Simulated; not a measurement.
# SiNH2 (quartet): trial inputs and their diagnosis at distance Si1–N2 = 4.869 Å

2 inputs are run for SiNH2 (quartet) as typed; the log has to tell whether the result can be used and what must change.

Method: the settings change from run to run; program: unnamed code, Gaussian basis.

## Step 1: What is computed

The geometry derives from a PBE0/def2-TZVP stationary point (not a proven minimum). One bond is set to the value named and the two fragments are kept rigid.

4 atoms, charge 0, spin multiplicity 4.

Atoms are counted from 1 here; the program's logs count them from 0.

Bond lengths: Si1–H3 1.470 Å, Si1–H4 1.470 Å. Angles: H3–Si1–H4 124.6°.

Coordinates:

```xyz
4

Si    0.00000    0.00000    1.51494
N     0.00000    0.00000   -3.35406
H     0.00000    1.30196    2.19825
H     0.00000   -1.30196    2.19825
```

## Step 2: Input 1

Input file in.yaml:

```yaml
crystal:
  periodic: [false, false, false]
  atoms:
    - {symbol: Si, position_ang: [0.000000, 0.000000, 1.514942]}
    - {symbol: N, position_ang: [0.000000, 0.000000, -3.354058]}
    - {symbol: H, position_ang: [0.000000, 1.301958, 2.198247]}
    - {symbol: H, position_ang: [0.000000, -1.301958, 2.198247]}
basis:
  gaussian: {orbitals: STO-3G}
magnetization: {spin_polarized: false, initial_magnetization: 3}
correlation: {method: fic_mrcisd_q, electrons: outside_noble_gas, active_space: {window: {electrons: 5, orbitals: 5}, states: [{multiplicity: 4, weights: [0]}]}}
```

The run is started by

```bash
> dft run in.yaml --threads 1 --pin off --events-out ev --progress --plain --max-ram 2393MiB
```

Output:

```text
Error: set 0 asks for 1 states and needs as many positive weights; it has [0.0]
```

It took 0.03 s on 1 thread of Intel Xeon 6975P-C, shared host.

Diagnosis: The run was refused. The states' weights or spin are impossible. To mend it, give positive weights and a multiplicity that fits.

## Step 3: Input 2

Input file in.yaml:

```yaml
crystal:
  periodic: [false, false, false]
  atoms:
    - {symbol: Si, position_ang: [0.000000, 0.000000, 1.514942]}
    - {symbol: N, position_ang: [0.000000, 0.000000, -3.354058]}
    - {symbol: H, position_ang: [0.000000, 1.301958, 2.198247]}
    - {symbol: H, position_ang: [0.000000, -1.301958, 2.198247]}
basis:
  gaussian: {orbitals: def2-SVP}
magnetization: {spin_polarized: false, initial_magnetization: 3}
correlation: {method: mp2, frozen_orbitals: {Si: 20}}
accuracy: high
```

The command is unchanged.

Output:

```text
Functional definition: HF
  name "HF"
  cite "Fock, Z. Phys. 61, 126 (1930) doi:10.1007/BF01340294"
  parent pbe
  exchange = exact_x
  correlation = 0
Error: "frozen_orbitals" has no count for N
```

It took 0.03 s on 1 thread of Intel Xeon 6975P-C, shared host.

Diagnosis: The run was refused. The frozen-orbital counts are incomplete or too large. To mend it, leave frozen_orbitals out, or give each element a count that its core has.

## Step 4: How the runs ended

| input | level | ended | cause | time |
| --- | --- | --- | --- | --- |
| 1 | MRCISD+Q(5,5)/STO-3G | refused | the states' weights or spin are impossible | 0.03 s |
| 2 | MP2 on ROHF/def2-SVP | refused | the frozen-orbital counts are incomplete or too large | 0.03 s |

2 refused.
